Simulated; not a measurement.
**Question.** Mo (bcc (W type), Im-3m) is relaxed with plane-wave PAW PBE+D3(BJ). What lattice parameters of the conventional cell result?

**Answer.** a = 3.130 Å.

Measured, for comparison: a (Å) 3.141 [static lattice; 0 K; as given in Daniel Mejia-Rodriguez, S. B. Trickey, Physical review. B. (2018), arXiv:1807.09216] against 3.130. The calculation is for a static lattice.

The PBE+D3(BJ) relaxation kept the symmetry of its start. The run is not spin-polarised. The pairwise dispersion correction was not fitted to metals.

Potentials: the later of the program's two PAW sets.
